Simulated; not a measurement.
**Question.** BaTiO₃ in space group P4mm (No. 99; Ba on 1b, Ti on 1a, O on 2c, O on 1a) is relaxed with DFT-PBE with PAW potentials. What lattice parameters of the conventional cell result?

**Answer.** a = 3.985 Å, c = 4.206 Å.

**Question.** Give the free coordinates with the occupied sites.

**Answer.** In one choice of origin and axes:

```tsv
atom	site	symmetry	x	y	z
Ba	1b	4mm	0.5000	0.5000	0.5916
Ti	1a	4mm	0.0000	0.0000	0.1088
O	2c	2mm.	0.0000	0.5000	0.0601
O	1a	4mm	0.0000	0.0000	0.5394
```

**Question.** Is it a metal or does it have a gap at this level?

**Answer.** A gap of 1.85 eV, indirect.

Measured, for comparison: gap (eV) 3.26 [optical gap; temperature not stated; as given in Jiangang He, Cesare Franchini, Journal of Physics Condensed Matter (2017), arXiv:1706.08159] against 1.85. The calculation is for a static lattice.

The cell was relaxed with PBE under the symmetry of its start. No spin polarisation was allowed. Spin–orbit coupling is left out.

Potentials: the earlier of the program's two PAW sets.
